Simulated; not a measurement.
LaPd$_{3}$ (Cu3Au type, Pm-3m), plane-wave PAW r²SCAN, all energies at zero smearing, with the estimated change up to a 700 eV cutoff added, with one set of potentials and settings (totals compare only within such a set). Cell of 4 atoms (1 La, 3 Pd): -27225.226 eV.

```json
[
 {"element": "La", "reference phase": "P6_3/mmc, 4 atoms in the cell", "E (eV/atom)": "-6264.6784"},
 {"element": "Pd", "reference phase": "Fm-3m, 1 atoms in the cell", "E (eV/atom)": "-6985.7456"}
]
```

Formation energy per atom, worked out: (-27225.226 − 1×(-6264.6784) − 3×(-6985.7456))/4 = -0.828 eV/atom (-80 kJ per mol of atoms), at 0 K, without zero-point energy or fitted corrections.

Measured, for comparison: ΔH_f (eV/atom) -0.80 [room temperature; 298 K; as given in Amanda Wang, Ryan Kingsbury, Matthew McDermott et al., Scientific Reports (2021), doi:10.1038/s41598-021-94550-5] against -0.83. The calculation is for a static lattice.

The first step of the workflow began from a Materials Project structure, measured or hypothetical; the Crystallography Open Database files this formula in space group No. 221, but the cells were not matched. Its standing as an ambient phase is unchecked. The r²SCAN relaxation kept the symmetry of its start; its stability against distortions is not shown here. The run is not spin-polarised. The references are the lowest solids computed at this level, not always the standard phases. Spin–orbit coupling is left out wherever it is not named.

Potentials: the later of the program's two PAW sets.
